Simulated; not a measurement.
# AlH4 (doublet): wB97M-V, HSE06 over a scan of the distance H2–H3, 6-31G, part 3 of 3

Gaussian basis; 6-31G, all electrons in the functionals. Earlier steps stand in the parts before.

### Step 15. HSE06, 0.766 Å

File in.yaml:

```yaml
crystal:
  periodic: [false, false, false]
  atoms:
    - {symbol: Al, position_ang: [-0.059867, 0.000147, -0.132768]}
    - {symbol: H, position_ang: [0.448722, 0.001802, 1.985772]}
    - {symbol: H, position_ang: [-0.317066, -0.008906, 1.956389]}
    - {symbol: H, position_ang: [0.733301, 1.383310, -0.188797]}
    - {symbol: H, position_ang: [0.737612, -1.380129, -0.199290]}
basis:
  gaussian: {orbitals: 6-31G}
magnetization: {spin_polarized: true, initial_magnetization: 1}
hamiltonian: {xc: {name: HSE06}}
```

On the command line:

```sh
$ dft run in.yaml --threads 1 --pin off --events-out ev --progress --plain --max-ram 2393MiB
```

What it wrote, shortened:

```text
Functional definition: HSE06
  name "HSE06"
  cite "Heyd, Scuseria & Ernzerhof, J. Chem. Phys. 118, 8207 (2003) doi:10.1063/1.1564060"
  cite "Krukau, Vydrov, Izmaylov & Scuseria, J. Chem. Phys. 125, 224106 (2006) doi:10.1063/1.2404663"
  cite "Heyd & Scuseria, J. Chem. Phys. 120, 7274 (2004) doi:10.1063/1.1668634"
  cite "Ernzerhof & Perdew, J. Chem. Phys. 109, 3313 (1998) doi:10.1063/1.476928"
[...]
266 factors; integrals over basis functions are off by at most 1.1e-3 eV
66 factors; integrals over basis functions are off by at most 1.0e-6 eV
[...]
mean field -6654.97433814 eV, -244.5657960230 hartree, gradient 2.7e-5 eV, S^2 0.750612; 0 other end points of the search recorded, 0 dependent functions left out
reference -6654.97438130 eV, -244.5657976093 hartree; 9, 8 occupied and 12, 13 virtual orbitals, 266 factors
Total energy: -6654.97438130 eV, -244.5657976093 hartree
```

Run time: 0.99 s. Hardware: 1 thread of Arm Neoverse V1, shared host.

From the report: ⟨S²⟩ of the determinant 0.751 (pure doublet: 0.75).

### Step 16. HSE06, 0.846 Å

File in.yaml:

```yaml
crystal:
  periodic: [false, false, false]
  atoms:
    - {symbol: Al, position_ang: [-0.057283, 0.000183, -0.132669]}
    - {symbol: H, position_ang: [0.451306, 0.001838, 1.985871]}
    - {symbol: H, position_ang: [-0.393989, -0.009982, 1.953437]}
    - {symbol: H, position_ang: [0.735885, 1.383346, -0.188698]}
    - {symbol: H, position_ang: [0.740196, -1.380093, -0.199191]}
basis:
  gaussian: {orbitals: 6-31G}
magnetization: {spin_polarized: true, initial_magnetization: 1}
hamiltonian: {xc: {name: HSE06}}
```

Same command.

What it wrote, shortened:

```text
Functional definition: HSE06
  name "HSE06"
  cite "Heyd, Scuseria & Ernzerhof, J. Chem. Phys. 118, 8207 (2003) doi:10.1063/1.1564060"
  cite "Krukau, Vydrov, Izmaylov & Scuseria, J. Chem. Phys. 125, 224106 (2006) doi:10.1063/1.2404663"
  cite "Heyd & Scuseria, J. Chem. Phys. 120, 7274 (2004) doi:10.1063/1.1668634"
  cite "Ernzerhof & Perdew, J. Chem. Phys. 109, 3313 (1998) doi:10.1063/1.476928"
[...]
266 factors; integrals over basis functions are off by at most 9.8e-4 eV
66 factors; integrals over basis functions are off by at most 1.0e-6 eV
[...]
mean field -6654.88006495 eV, -244.5623315471 hartree, gradient 4.0e-5 eV, S^2 0.750729; 0 other end points of the search recorded, 0 dependent functions left out
reference -6654.88010818 eV, -244.5623331359 hartree; 9, 8 occupied and 12, 13 virtual orbitals, 266 factors
Total energy: -6654.88010818 eV, -244.5623331359 hartree
```

Wall time 0.99 s (1 thread of Arm Neoverse V1, shared host).

From the report: ⟨S²⟩ of the determinant 0.751 (pure doublet: 0.75).

From 0.766 Å: +9.1 kJ/mol.

### Step 17. HSE06, 0.944 Å

File in.yaml:

```yaml
crystal:
  periodic: [false, false, false]
  atoms:
    - {symbol: Al, position_ang: [-0.054100, 0.000227, -0.132547]}
    - {symbol: H, position_ang: [0.454489, 0.001882, 1.985993]}
    - {symbol: H, position_ang: [-0.488725, -0.011307, 1.949802]}
    - {symbol: H, position_ang: [0.739068, 1.383390, -0.188576]}
    - {symbol: H, position_ang: [0.743379, -1.380049, -0.199069]}
basis:
  gaussian: {orbitals: 6-31G}
magnetization: {spin_polarized: true, initial_magnetization: 1}
hamiltonian: {xc: {name: HSE06}}
```

The command is unchanged.

What it wrote, shortened:

```text
Functional definition: HSE06
  name "HSE06"
  cite "Heyd, Scuseria & Ernzerhof, J. Chem. Phys. 118, 8207 (2003) doi:10.1063/1.1564060"
  cite "Krukau, Vydrov, Izmaylov & Scuseria, J. Chem. Phys. 125, 224106 (2006) doi:10.1063/1.2404663"
  cite "Heyd & Scuseria, J. Chem. Phys. 120, 7274 (2004) doi:10.1063/1.1668634"
  cite "Ernzerhof & Perdew, J. Chem. Phys. 109, 3313 (1998) doi:10.1063/1.476928"
[...]
266 factors; integrals over basis functions are off by at most 8.4e-4 eV
66 factors; integrals over basis functions are off by at most 1.0e-6 eV
[...]
mean field -6654.62247411 eV, -244.5528652584 hartree, gradient 5.1e-5 eV, S^2 0.751001; 0 other end points of the search recorded, 0 dependent functions left out
reference -6654.62251736 eV, -244.5528668477 hartree; 9, 8 occupied and 12, 13 virtual orbitals, 266 factors
Total energy: -6654.62251736 eV, -244.5528668477 hartree
```

Wall time 1 s (1 thread of Arm Neoverse V1, shared host).

From the report: ⟨S²⟩ of the determinant 0.751 (pure doublet: 0.75).

From 0.766 Å: +33.9 kJ/mol.

### Step 18. HSE06, 1.046 Å

File in.yaml:

```yaml
crystal:
  periodic: [false, false, false]
  atoms:
    - {symbol: Al, position_ang: [-0.050788, 0.000274, -0.132420]}
    - {symbol: H, position_ang: [0.457801, 0.001929, 1.986120]}
    - {symbol: H, position_ang: [-0.587328, -0.012685, 1.946019]}
    - {symbol: H, position_ang: [0.742380, 1.383437, -0.188449]}
    - {symbol: H, position_ang: [0.746691, -1.380002, -0.198942]}
basis:
  gaussian: {orbitals: 6-31G}
magnetization: {spin_polarized: true, initial_magnetization: 1}
hamiltonian: {xc: {name: HSE06}}
```

The command is unchanged.

What it wrote, shortened:

```text
Functional definition: HSE06
  name "HSE06"
  cite "Heyd, Scuseria & Ernzerhof, J. Chem. Phys. 118, 8207 (2003) doi:10.1063/1.1564060"
  cite "Krukau, Vydrov, Izmaylov & Scuseria, J. Chem. Phys. 125, 224106 (2006) doi:10.1063/1.2404663"
  cite "Heyd & Scuseria, J. Chem. Phys. 120, 7274 (2004) doi:10.1063/1.1668634"
  cite "Ernzerhof & Perdew, J. Chem. Phys. 109, 3313 (1998) doi:10.1063/1.476928"
[...]
266 factors; integrals over basis functions are off by at most 7.7e-4 eV
66 factors; integrals over basis functions are off by at most 1.0e-6 eV
[...]
mean field -6654.28243202 eV, -244.5403689420 hartree, gradient 1.3e-5 eV, S^2 0.751571; 0 other end points of the search recorded, 0 dependent functions left out
reference -6654.28247519 eV, -244.5403705286 hartree; 9, 8 occupied and 12, 13 virtual orbitals, 266 factors
Total energy: -6654.28247519 eV, -244.5403705286 hartree
```

It took 1 s on 1 thread of Arm Neoverse V1, shared host.

From the report: ⟨S²⟩ of the determinant 0.752 (pure doublet: 0.75).

From 0.766 Å: +66.8 kJ/mol.

### Step 19. HSE06, 1.232 Å

File in.yaml:

```yaml
crystal:
  periodic: [false, false, false]
  atoms:
    - {symbol: Al, position_ang: [-0.044748, 0.000358, -0.132188]}
    - {symbol: H, position_ang: [0.463841, 0.002013, 1.986352]}
    - {symbol: H, position_ang: [-0.767133, -0.015200, 1.939120]}
    - {symbol: H, position_ang: [0.748420, 1.383521, -0.188217]}
    - {symbol: H, position_ang: [0.752731, -1.379918, -0.198710]}
basis:
  gaussian: {orbitals: 6-31G}
magnetization: {spin_polarized: true, initial_magnetization: 1}
hamiltonian: {xc: {name: HSE06}}
```

Same command.

What it wrote, shortened:

```text
Functional definition: HSE06
  name "HSE06"
  cite "Heyd, Scuseria & Ernzerhof, J. Chem. Phys. 118, 8207 (2003) doi:10.1063/1.1564060"
  cite "Krukau, Vydrov, Izmaylov & Scuseria, J. Chem. Phys. 125, 224106 (2006) doi:10.1063/1.2404663"
  cite "Heyd & Scuseria, J. Chem. Phys. 120, 7274 (2004) doi:10.1063/1.1668634"
  cite "Ernzerhof & Perdew, J. Chem. Phys. 109, 3313 (1998) doi:10.1063/1.476928"
[...]
266 factors; integrals over basis functions are off by at most 7.4e-4 eV
66 factors; integrals over basis functions are off by at most 1.1e-6 eV
[...]
mean field -6653.65172450 eV, -244.5171908683 hartree, gradient 3.3e-5 eV, S^2 0.754076; 0 other end points of the search recorded, 0 dependent functions left out
reference -6653.65176719 eV, -244.5171924371 hartree; 9, 8 occupied and 12, 13 virtual orbitals, 266 factors
Total energy: -6653.65176719 eV, -244.5171924371 hartree
```

It took 1.1 s on 1 thread of Arm Neoverse V1, shared host.

From the report: ⟨S²⟩ of the determinant 0.754 (pure doublet: 0.75).

From 0.766 Å: +127.6 kJ/mol.

### Step 20. HSE06, 1.391 Å

File in.yaml:

```yaml
crystal:
  periodic: [false, false, false]
  atoms:
    - {symbol: Al, position_ang: [-0.039585, 0.000430, -0.131990]}
    - {symbol: H, position_ang: [0.469004, 0.002085, 1.986550]}
    - {symbol: H, position_ang: [-0.920837, -0.017349, 1.933222]}
    - {symbol: H, position_ang: [0.753583, 1.383593, -0.188019]}
    - {symbol: H, position_ang: [0.757894, -1.379846, -0.198512]}
basis:
  gaussian: {orbitals: 6-31G}
magnetization: {spin_polarized: true, initial_magnetization: 1}
hamiltonian: {xc: {name: HSE06}}
```

The command is unchanged.

What it wrote, shortened:

```text
Functional definition: HSE06
  name "HSE06"
  cite "Heyd, Scuseria & Ernzerhof, J. Chem. Phys. 118, 8207 (2003) doi:10.1063/1.1564060"
  cite "Krukau, Vydrov, Izmaylov & Scuseria, J. Chem. Phys. 125, 224106 (2006) doi:10.1063/1.2404663"
  cite "Heyd & Scuseria, J. Chem. Phys. 120, 7274 (2004) doi:10.1063/1.1668634"
  cite "Ernzerhof & Perdew, J. Chem. Phys. 109, 3313 (1998) doi:10.1063/1.476928"
[...]
266 factors; integrals over basis functions are off by at most 6.2e-4 eV
67 factors; integrals over basis functions are off by at most 1.2e-6 eV
[...]
mean field -6653.19094054 eV, -244.5002573699 hartree, gradient 6.7e-5 eV, S^2 0.758002; 0 other end points of the search recorded, 0 dependent functions left out
reference -6653.19098247 eV, -244.5002589108 hartree; 9, 8 occupied and 12, 13 virtual orbitals, 266 factors
Total energy: -6653.19098247 eV, -244.5002589108 hartree
```

Wall time 1.1 s (1 thread of Arm Neoverse V1, shared host).

From the report: ⟨S²⟩ of the determinant 0.758 (pure doublet: 0.75).

From 0.766 Å: +172.1 kJ/mol.

### Step 21. HSE06, 1.722 Å

File in.yaml:

```yaml
crystal:
  periodic: [false, false, false]
  atoms:
    - {symbol: Al, position_ang: [-0.028836, 0.000581, -0.131578]}
    - {symbol: H, position_ang: [0.479753, 0.002236, 1.986962]}
    - {symbol: H, position_ang: [-1.240813, -0.021823, 1.920945]}
    - {symbol: H, position_ang: [0.764332, 1.383744, -0.187607]}
    - {symbol: H, position_ang: [0.768643, -1.379695, -0.198100]}
basis:
  gaussian: {orbitals: 6-31G}
magnetization: {spin_polarized: true, initial_magnetization: 1}
hamiltonian: {xc: {name: HSE06}}
```

The command is unchanged.

What it wrote, shortened:

```text
Functional definition: HSE06
  name "HSE06"
  cite "Heyd, Scuseria & Ernzerhof, J. Chem. Phys. 118, 8207 (2003) doi:10.1063/1.1564060"
  cite "Krukau, Vydrov, Izmaylov & Scuseria, J. Chem. Phys. 125, 224106 (2006) doi:10.1063/1.2404663"
  cite "Heyd & Scuseria, J. Chem. Phys. 120, 7274 (2004) doi:10.1063/1.1668634"
  cite "Ernzerhof & Perdew, J. Chem. Phys. 109, 3313 (1998) doi:10.1063/1.476928"
[...]
266 factors; integrals over basis functions are off by at most 2.0e-4 eV
67 factors; integrals over basis functions are off by at most 1.3e-6 eV
[...]
mean field -6652.49489844 eV, -244.4746782948 hartree, gradient 2.1e-5 eV, S^2 0.763076; 2 other end points of the search recorded, 0 dependent functions left out
reference -6652.49493912 eV, -244.4746797898 hartree; 9, 8 occupied and 12, 13 virtual orbitals, 266 factors
Total energy: -6652.49493912 eV, -244.4746797898 hartree
```

Wall time 1 s (1 thread of Arm Neoverse V1, shared host).

From the report: ⟨S²⟩ of the determinant 0.763 (pure doublet: 0.75).

From 0.766 Å: +239.2 kJ/mol.

### Step 22. HSE06, 2.077 Å

File in.yaml:

```yaml
crystal:
  periodic: [false, false, false]
  atoms:
    - {symbol: Al, position_ang: [-0.017308, 0.000742, -0.131135]}
    - {symbol: H, position_ang: [0.491281, 0.002397, 1.987405]}
    - {symbol: H, position_ang: [-1.583989, -0.026622, 1.907777]}
    - {symbol: H, position_ang: [0.775860, 1.383905, -0.187164]}
    - {symbol: H, position_ang: [0.780171, -1.379534, -0.197657]}
basis:
  gaussian: {orbitals: 6-31G}
magnetization: {spin_polarized: true, initial_magnetization: 1}
hamiltonian: {xc: {name: HSE06}}
```

The command is unchanged.

What it wrote, shortened:

```text
Functional definition: HSE06
  name "HSE06"
  cite "Heyd, Scuseria & Ernzerhof, J. Chem. Phys. 118, 8207 (2003) doi:10.1063/1.1564060"
  cite "Krukau, Vydrov, Izmaylov & Scuseria, J. Chem. Phys. 125, 224106 (2006) doi:10.1063/1.2404663"
  cite "Heyd & Scuseria, J. Chem. Phys. 120, 7274 (2004) doi:10.1063/1.1668634"
  cite "Ernzerhof & Perdew, J. Chem. Phys. 109, 3313 (1998) doi:10.1063/1.476928"
[...]
267 factors; integrals over basis functions are off by at most 1.5e-4 eV
66 factors; integrals over basis functions are off by at most 1.6e-6 eV
[...]
mean field -6651.97308832 eV, -244.4555021264 hartree, gradient 2.3e-5 eV, S^2 0.771469; 2 other end points of the search recorded, 0 dependent functions left out
reference -6651.97312902 eV, -244.4555036221 hartree; 9, 8 occupied and 12, 13 virtual orbitals, 267 factors
Total energy: -6651.97312902 eV, -244.4555036221 hartree
```

Run time: 1.2 s. Hardware: 1 thread of Arm Neoverse V1, shared host.

From the report: ⟨S²⟩ of the determinant 0.771 (pure doublet: 0.75).

From 0.766 Å: +289.6 kJ/mol.

### Step 23. HSE06, 2.562 Å

File in.yaml:

```yaml
crystal:
  periodic: [false, false, false]
  atoms:
    - {symbol: Al, position_ang: [-0.001559, 0.000962, -0.130531]}
    - {symbol: H, position_ang: [0.507030, 0.002617, 1.988009]}
    - {symbol: H, position_ang: [-2.052836, -0.033178, 1.889788]}
    - {symbol: H, position_ang: [0.791609, 1.384125, -0.186560]}
    - {symbol: H, position_ang: [0.795920, -1.379314, -0.197053]}
basis:
  gaussian: {orbitals: 6-31G}
magnetization: {spin_polarized: true, initial_magnetization: 1}
hamiltonian: {xc: {name: HSE06}}
```

Same command.

What it wrote, shortened:

```text
Functional definition: HSE06
  name "HSE06"
  cite "Heyd, Scuseria & Ernzerhof, J. Chem. Phys. 118, 8207 (2003) doi:10.1063/1.1564060"
  cite "Krukau, Vydrov, Izmaylov & Scuseria, J. Chem. Phys. 125, 224106 (2006) doi:10.1063/1.2404663"
  cite "Heyd & Scuseria, J. Chem. Phys. 120, 7274 (2004) doi:10.1063/1.1668634"
  cite "Ernzerhof & Perdew, J. Chem. Phys. 109, 3313 (1998) doi:10.1063/1.476928"
[...]
267 factors; integrals over basis functions are off by at most 1.5e-4 eV
66 factors; integrals over basis functions are off by at most 1.5e-6 eV
[...]
mean field -6651.51291276 eV, -244.4385909865 hartree, gradient 3.9e-5 eV, S^2 0.910785; 2 other end points of the search recorded, 0 dependent functions left out
reference -6651.51295463 eV, -244.4385925251 hartree; 9, 8 occupied and 12, 13 virtual orbitals, 267 factors
Total energy: -6651.51295463 eV, -244.4385925251 hartree
```

Run time: 1 s. Hardware: 1 thread of Arm Neoverse V1, shared host.

From the report: ⟨S²⟩ of the determinant 0.911 (pure doublet: 0.75).

From 0.766 Å: +334.0 kJ/mol.

### Step 24. Against the wave-function levels

The yardstick is full CI for this spin, exact in this basis with these frozen cores. It comes from earlier runs at the same points. Energies in kJ/mol, counted from 0.766 Å; blanks weren't run or aren't comparable.

```
  level  0.604 Å  0.698 Å  0.766 Å  0.846 Å  0.944 Å  1.046 Å  1.232 Å  1.391 Å  1.722 Å  2.077 Å  2.562 Å
    FCI     50.7      5.3      0.0     10.5     36.9     70.9    133.4    177.9    237.4    273.0    308.4
wB97M-V     51.5      5.8      0.0     10.1     36.1     70.1    132.9    178.8    247.3    296.5    340.8
  HSE06     53.9      6.6      0.0      9.1     33.9     66.8    127.6    172.1    239.2    289.6    334.0
```

Largest miss and mean time a point (FCI took 5.7 s a point; shared hosts):

| level | largest miss (kJ/mol) | where | time a point |
| --- | --- | --- | --- |
| wB97M-V | +32.4 | 2.562 Å | 4.7 s |
| HSE06 | +25.5 | 2.562 Å | 1 s |

### Step 25. Results

The summary covers parts 1 to 3.

| quantity | value |
| --- | --- |
| span of the FCI curve | 308.4 kJ/mol |
| largest miss, wB97M-V | +32.4 kJ/mol (2.562 Å) |
| largest miss, HSE06 | +25.5 kJ/mol (2.562 Å) |

In words: Of the functionals, HSE06 keep the smallest largest miss at the points compared (at most 25.5 kJ/mol) and wB97M-V strays most (32.4 kJ/mol, at 2.562 Å). Functionals and the yardstick converge differently with the basis, so part of each miss in 6-31G is the basis.
